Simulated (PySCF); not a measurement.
**OH (SMILES [OH]) at U-wB97M-V/aug-cc-pVTZ**

What is the vertical electron affinity of OH at U-wB97M-V/aug-cc-pVTZ? The job is set up through a Python script.

The results are computed with PySCF 2.14.0.

2 further runs of the same task are left out: 2 set aside as unsound or not needed.

## (1) The molecule

OH has 2 atoms, charge 0, and is taken as a doublet. SMILES: `[OH]`. Geometry: relaxed at PBE0-D4/def2-TZVP.

Bond lengths: O1–H2 0.973 Å.

## (2) The energy at U-wB97M-V/aug-cc-pVTZ

geometry.xyz reads:

```xyz
2

O      0.415880    -0.133150     0.214550
H     -0.415880     0.133150    -0.214550
```

run.py reads:

```python
# [OH]
from pyscf import gto, dft

mol = gto.Mole()
mol.atom = 'geometry.xyz'
mol.basis = 'aug-cc-pvtz'
mol.max_memory = 1860
mol.spin = 1
mol.verbose = 4
mol.build()

mf = dft.UKS(mol, xc='wb97m-v')
mf.grids.level = 5
mf.nlcgrids.level = 1
mf.conv_tol = 1e-10
mf.kernel()
if not mf.converged:
    mf = mf.newton().run(mf.mo_coeff, mf.mo_occ)

energy = mf.e_tot
print('E(%s) = %.9f' % ('WB97M-V', energy))
```

Run with:

```console
OMP_NUM_THREADS=1 python run.py
```

Standard output:

```text
PySCF version 2.14.0

[INPUT] num. atoms = 2
[INPUT] num. electrons = 9
[INPUT] charge = 0
[INPUT] spin (= nelec alpha-beta = 2S) = 1
[INPUT] symmetry False subgroup None
[INPUT] Mole.unit = angstrom
[INPUT] Symbol           X                Y                Z      unit          X                Y                Z       unit  Magmom
[INPUT]  1 O      0.415880000000  -0.133150000000   0.214550000000 AA    0.785899300684  -0.251617033486   0.405440740025 Bohr   0.0
[INPUT]  2 H     -0.415880000000   0.133150000000  -0.214550000000 AA   -0.785899300684   0.251617033486  -0.405440740025 Bohr   0.0

nuclear repulsion = 4.35057424174363
number of shells = 22
number of NR pGTOs = 83
number of NR cGTOs = 69
basis = aug-cc-pvtz
ecp = {}

******** <class 'pyscf.dft.uks.UKS'> ********
method = UKS
initial guess = minao
damping factor = 0
level_shift factor = 0
DIIS = <class 'pyscf.scf.diis.CDIIS'>
diis_start_cycle = 1
diis_space = 8
diis_damp = 0
SCF conv_tol = 1e-10
SCF conv_tol_grad = None
SCF max_cycles = 50
direct_scf = True
direct_scf_tol = 1e-13
number electrons alpha = 5  beta = 4
XC library pyscf.dft.libxc version 7.0.0
    S. Lehtola, C. Steigemann, M. J.T. Oliveira, and M. A.L. Marques.,  SoftwareX 7, 1–5 (2018)
XC functionals = wb97m-v
radial grids:
    Treutler-Ahlrichs [JCP 102, 346 (1995); DOI:10.1063/1.469408] (M4) radial grids

becke partition: Becke, JCP 88, 2547 (1988); DOI:10.1063/1.454033
pruning grids: <function nwchem_prune>
grids dens level: 5
symmetrized grids: False
atomic radii adjust function: <function treutler_atomic_radii_adjust>
** Following is NLC and NLC Grids **
NLC functional = wb97m-v
radial grids:
    Treutler-Ahlrichs [JCP 102, 346 (1995); DOI:10.1063/1.469408] (M4) radial grids

becke partition: Becke, JCP 88, 2547 (1988); DOI:10.1063/1.454033
pruning grids: <function nwchem_prune>
grids dens level: 1
symmetrized grids: False
atomic radii adjust function: <function treutler_atomic_radii_adjust>
small_rho_cutoff = 0
Set gradient conv threshold to 1e-05
tot grids = 66520
tot grids = 7656
init E= -75.5099129131059
[... the frontier-level lines of each cycle are left out ...]



cycle= 1 E= -75.7219348300535  delta_E= -0.212  |g|= 0.206  |ddm|= 0.556
cycle= 2 E= -75.7335861100778  delta_E= -0.0117  |g|= 0.145  |ddm|= 0.183
cycle= 3 E= -75.740124620538  delta_E= -0.00654  |g|= 0.0235  |ddm|= 0.0725
cycle= 4 E= -75.7403380005385  delta_E= -0.000213  |g|= 0.00493  |ddm|= 0.0146
cycle= 5 E= -75.7403619587603  delta_E= -2.4e-05  |g|= 0.00142  |ddm|= 0.00601
cycle= 6 E= -75.7403649667653  delta_E= -3.01e-06  |g|= 0.000286  |ddm|= 0.00275
cycle= 7 E= -75.740365098297  delta_E= -1.32e-07  |g|= 5.57e-05  |ddm|= 0.000546
cycle= 8 E= -75.7403651039589  delta_E= -5.66e-09  |g|= 9.24e-06  |ddm|= 9.72e-05
cycle= 9 E= -75.7403651041005  delta_E= -1.42e-10  |g|= 1.64e-06  |ddm|= 1.41e-05
cycle= 10 E= -75.7403651041076  delta_E= -7.02e-12  |g|= 9.07e-07  |ddm|= 3.37e-06
Extra cycle  E= -75.7403651041117  delta_E= -4.18e-12  |g|= 8.89e-07  |ddm|= 1.41e-06
converged SCF energy = -75.7403651041117  <S^2> = 0.75280772  2S+1 = 2.0028058
E(WB97M-V) = -75.740365104
```

Wall time 14 s (1 thread of Arm Neoverse V2, shared host); peak memory 0.36 GiB.

## (3) The singlet anion

calc.py reads:

```python
from pyscf import gto, dft

system = gto.M(
    atom=[
    ('O', (0.415880, -0.133150, 0.214550)),
    ('H', (-0.415880, 0.133150, -0.214550)),
],
    basis='aug-cc-pvtz',
    max_memory=1860,
    charge=-1,
    verbose=3,
    spin=0,
)

calc0 = dft.RKS(system)
calc0.xc = 'wb97m-v'
calc0.nlcgrids.level = 1
calc0.conv_tol = 1e-10
calc0.grids.level = 5
calc0.kernel()
if not calc0.converged:
    calc0 = calc0.newton().run(calc0.mo_coeff, calc0.mo_occ)

e_tot = calc0.e_tot
print('E = %.10f Eh' % e_tot)
```

Run with:

```console
OMP_NUM_THREADS=1 python calc.py
```

Standard output:

```text
converged SCF energy = -75.8039121855003
E = -75.8039121855 Eh
```

Wall time 9 s (1 thread of Arm Neoverse V2, shared host); peak memory 0.35 GiB.

## (4) Summary of results

At U-wB97M-V/aug-cc-pVTZ:

| quantity | value |
| --- | --- |
| doublet OH: total energy | -75.74037 Eh |
| doublet OH: dipole moment | 1.65 D |
| doublet OH: HOMO energy (highest over α and β) | -11.78 eV |
| doublet OH: LUMO energy (lowest over α and β) | -2.08 eV |
| doublet OH: ⟨S²⟩ | 0.753 |
| singlet anion: total energy | -75.80391 Eh |
| singlet anion: HOMO energy | -1.68 eV |
| singlet anion: LUMO energy | 4.37 eV |
| singlet anion: HOMO–LUMO gap (to an unbound level, set by the basis) | 6.05 eV |
| vertical electron affinity (to the singlet anion) | 1.729 eV |

**Reading.** At fixed nuclei the extra electron is bound by 1.73 eV (167 kJ/mol).
